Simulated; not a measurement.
Given:

SnSe:
```cif
data_Se4Sn4
_chemical_formula_sum 'Sn4 Se4'
_space_group_name_H-M_alt 'Pnma'
_space_group_IT_number 62
_space_group_name_Hall '-P 2ac 2n'
_cell_length_a 8.18425
_cell_length_b 4.12618
_cell_length_c 6.09431
_cell_angle_alpha 90.000
_cell_angle_beta 90.000
_cell_angle_gamma 90.000
loop_
_atom_site_label
_atom_site_type_symbol
_atom_site_symmetry_multiplicity
_atom_site_Wyckoff_symbol
_atom_site_fract_x
_atom_site_fract_y
_atom_site_fract_z
_atom_site_occupancy
Sn1 Sn 4 c 0.10402 0.25000 0.81346 1
Se1 Se 4 c 0.16383 0.25000 0.36677 1
```

This is the PBEsol-relaxed structure.

Task: All from PBEsol (plane waves, PAW), unless another level is named. Give the electronic character.

Result: no gap, with almost no states at the Fermi level (zero-gap or semimetallic).

Task: Give the HSE06 gap on the PBEsol cell.

Result: 0.33 eV (a hybrid on a coarse mesh can open a false gap in a semimetal).

Task: Predict the formation energy from the elements (no fitted shifts).

Result: -0.44 eV/atom.

Task: What about the gap with spin–orbit coupling?

Result: none (metallic).

The PBEsol relaxation kept the symmetry of its start. The volume moved by 32 % from the start of the relaxation. The measured gap is 0.91 eV (compiled measured gap; kind and temperature not stated; temperature not stated; as given in Manish Kothakonda, Aaron D. Kaplan, Eric B. Isaacs et al., ACS Materials Au (2022), arXiv:2208.02841), which this level misses. The references are the lowest solids computed at this level, not always the standard phases. Scalar-relativistic: spin–orbit coupling is off unless named, which matters more the heavier the elements.

Potentials: the later of the program's two PAW sets.
